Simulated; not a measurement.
A calculation on zinc-blende ZnS returned lattice constant a 5.344 Å, bulk modulus 89.4 GPa, cohesive energy 3.14 eV/atom.

For reference: lattice constant a 5.41 Å (measured, room temperature, not corrected to a static lattice; as tabulated in Albrecht et al. (1997), arXiv:cond-mat/9706128); bulk modulus 77.1 GPa (measured, temperature not stated, not corrected to a static lattice, our sources range from 74.5 to 77.1; as tabulated in Toher et al. (2017), arXiv:1611.05714); cohesive energy 3.21 eV/atom (measured, zero-point energy (9/8 kB θD) added and atomic spin-orbit splittings removed, spin-orbit-averaged atoms; as tabulated in Albrecht et al. (1997), arXiv:cond-mat/9706128).

**Question.** Which level of theory produced these numbers?
(A) LC-ωPBE
(B) BLYP
(C) r²SCANh
(D) PBEsol

**Answer.** A, LC-ωPBE

The others give: BLYP 5.542 Å, 60.4 GPa, 2.42 eV/atom; r²SCANh 5.391 Å, 79.6 GPa, 3.17 eV/atom; PBEsol 5.356 Å, 78.9 GPa, 3.30 eV/atom.

Unless a cell is named, each level is at its own relaxed cell (BLYP 21.27, LC-ωPBE 19.08, PBEsol 19.21, r²SCANh 19.58 Å³/atom).

The program's density-functional and Hartree–Fock values are scalar-relativistic unless marked +SOC, with PAW data made under PBE.
